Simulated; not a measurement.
Zinc-blende HgSe was calculated with r²SCAN+SOC (plane waves, PAW).

Run with plane-wave cutoff 560 eV, 10×10×10 k mesh, Fermi–Dirac smearing 0.01 eV, PAW data made under PBE.

Cell (relaxed at this level):

HgSe has the cubic space group F-43m (No. 216), the zinc blende structure, Pearson symbol cF8. Cell: a = 6.161 Å, b = 6.161 Å, c = 6.161 Å, α = 90.00°, β = 90.00°, γ = 90.00°. Hg on 4a has 4 Se at 2.668 Å (tetrahedral). Se on 4d has 4 Hg at 2.668 Å (tetrahedral). (Neighbours: up to the widest gap in distance over summed covalent radii, below 1.35, at either atom; cation-cation and far metal-metal contacts left out.)
(The calculation used a cell of 2 atoms; values per cell refer to that cell.)

Q: What does this level give for the bulk modulus and pressure derivative B′ of the bulk modulus?

A: 
- bulk modulus = 51.5 GPa
- pressure derivative B′ of the bulk modulus = 5.0

The run finds no gap.

Measured, for comparison: bulk modulus 50 GPa (temperature not stated, not corrected to a static lattice, our sources range from 48.5 to 51.6; as tabulated in Toher et al. (2017), arXiv:1611.05714). Computed (rounded) less measured: bulk modulus +3 % (inside the range of the sources held).

Computed values are for the static lattice.
